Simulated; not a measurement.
With LDA (plane waves, PAW), NbSi2 in the hexagonal phase (P6_222; Nb on 3d, Si on 6j) relaxes to a = 4.743 Å, c = 6.538 Å. Its formation energy from the elements is -0.64 eV/atom, with no fitted shifts.

Electronic character: metallic (no gap).

The bulk modulus is 191 GPa. The relaxed-ion elastic constants in GPa are C11 = 382, C12 = 76.7, C13 = 88.6, C33 = 472, C44 = 142. The elastic constants imply a Debye temperature near 693 K. The highest mode at Γ lies at 49.7 meV.

Measured, for comparison: C44 (GPa) 145 [room temperature; as given in Elastic properties of C40 NbSi2, Phil. Mag. B, doi 10.1080/13642819508239040] against 142; ΔH_f (eV/atom) -0.56 [room temperature; 298 K; as given in Amanda Wang, Ryan Kingsbury, Matthew McDermott et al., Scientific Reports (2021), doi:10.1038/s41598-021-94550-5] against -0.64. The calculation is for a static lattice.

The LDA relaxation kept the symmetry of its start. No spin polarisation was allowed. As this level gives no gap, shear constants depend on the k-mesh and smearing (Fermi–Dirac, 0.1 eV here). The references are the lowest solids computed at this level, not always the standard phases. Scalar-relativistic: spin–orbit coupling is off unless named, which matters more the heavier the elements.

Potentials: the later of the program's two PAW sets.
